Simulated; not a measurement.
**Lattice constant a of some cubic elemental solids other than molecular ones**

Method: LDA (PAW). References are measured values corrected to a static lattice. The table is a random draw of 14 from 29 solids with such references.

Values in Å.

```tsv
solid	reference	LDA	error (%)
fcc Ag	4.062	4.001	-1.50
diamond-structure Ge	5.644	5.621	-0.41
bcc Nb	3.294	3.247	-1.43
fcc Au	4.062	4.047	-0.37
fcc Pt	3.913	3.894	-0.49
fcc Cu	3.595¶	3.518	-2.14
bcc Li	3.449¶	3.363	-2.49
fcc Rh	3.794	3.754	-1.05
bcc Cr (run non-magnetic)	2.877	2.789	-3.06
fcc Pd	3.876	3.840	-0.93
bcc K	5.212¶	5.044	-3.22
grey tin (α-Sn)	6.477	6.472	-0.08
bcc Ba	4.995¶	4.757	-4.76
fcc Sr	6.045¶	5.793	-4.17
```

Over these 14 solids the mean error is -1.86 %, the mean absolute error 1.86 % (median 1.46 %), and the worst case bcc Ba at -4.76 %; the value is too low in 14 of 14 cases. Over all 29, from unrounded values, the mean error is -1.97 % and the mean absolute error 1.97 % (median 1.42 %).

All these references are brought to a static lattice.

Spin–orbit coupling is left out, also for the solids with elements from indium on (fcc Au, fcc Pt, grey tin (α-Sn), bcc Ba); its size isn't shown.

¶ marks references of a special kind: fcc Cu, 3.595 Å (measured, low-temperature or extrapolated to 0 K; zero-point anharmonic expansion removed; as tabulated in Csonka et al. (2009), arXiv:0903.4037); bcc Li, 3.449 Å (measured, low-temperature or extrapolated to 0 K; zero-point anharmonic expansion removed, our sources range from 3.443 to 3.453; as tabulated in Csonka et al. (2009), arXiv:0903.4037); bcc K, 5.212 Å (measured, low-temperature or extrapolated to 0 K; zero-point anharmonic expansion removed; as tabulated in Csonka et al. (2009), arXiv:0903.4037); bcc Ba, 4.995 Å (measured, low-temperature or extrapolated to 0 K; zero-point anharmonic expansion removed, our sources range from 4.995 to 5.004; as tabulated in Csonka et al. (2009), arXiv:0903.4037); fcc Sr, 6.045 Å (measured, low-temperature or extrapolated to 0 K; zero-point anharmonic expansion removed; as tabulated in Csonka et al. (2009), arXiv:0903.4037).

Differences are worked out from the printed values.

Caveats: the run is non-magnetic, while the real metal has an antiferromagnetic spin-density wave at low temperature (bcc Cr); the gap of the solid is closed in this run (diamond-structure Ge). The program's density-functional and Hartree–Fock values are scalar-relativistic unless marked +SOC, with PAW data made under PBE.

The program's runs of these crystals have no spin polarisation.

Not in this set, of the elemental solids other than molecular ones with a reference value in our tables and a result at some level: 19 for a reference at room or unstated temperature; 4 for a high-temperature or high-pressure phase. These can be a level's best or worst cases. At least 1 more with a reference value is held back for tests. Solids without a released value at any level aren't counted. Layered and molecular crystals are counted apart. The metals Ce to Yb are counted apart.

References as tabulated in Mejia-Rodriguez and Trickey (2018), arXiv:1807.09216; Csonka et al. (2009), arXiv:0903.4037; Levämäki et al. (2014), arXiv:1402.3671.
